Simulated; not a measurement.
Ba (bcc (W type)): measured values beside static-lattice DFT from the program (plane waves, PAW), each functional on its own relaxed cell.

Basis and source of the measured values:
- a, V: static lattice; 0 K; as given in Gábor I. Csonka, John P. Perdew, Adrienn Ruzsinszky et al., Physical Review B (2009), arXiv:0903.4037
- B₀: static lattice; 0 K; corrected for temperature and zero-point phonon effects; as given in H. Levämäki, M. P. J. Punkkinen, K. Kokko et al., Physical Review B (2014), arXiv:1402.3671

```
quantity     measured    LDA  PBE  PBE+D3(BJ)  PBEsol  r²SCAN  r²SCAN+D4
-----------  --------  -----  ---  ----------  ------  ------  ---------
a (Å)           4.995  4.759    …       4.919   4.877   5.071      5.050
V (Å³/atom)     62.31  53.88    …       59.50   57.99   65.21      64.41
B₀ (GPa)          9.3   10.3    –           –       –       –          –
```

### Question
Complete the blanks.

### Answer

- a (Å), PBE: 5.020
- V (Å³/atom), PBE: 63.27

Errors where the measurement is reduced to the static lattice: a: LDA -4.7 %, PBE 0.5 %, PBE+D3(BJ) -1.5 %, PBEsol -2.4 %, r²SCAN 1.5 %, r²SCAN+D4 1.1 %; V: LDA -13.5 %, PBE 1.5 %, PBE+D3(BJ) -4.5 %, PBEsol -6.9 %, r²SCAN 4.6 %, r²SCAN+D4 3.4 %; B₀: LDA 10.0 %.

All cells were relaxed under the symmetry of their starts (and spin orders); stability against distortions was not tested throughout. Spin–orbit coupling is left out wherever it is not named.

Potentials: the earlier of the program's two PAW sets. The files were generated under PBE; for other functionals the program regenerates the frozen cores, and for LDA and PBEsol the local potential too.

The program is a plane-wave DFT code.
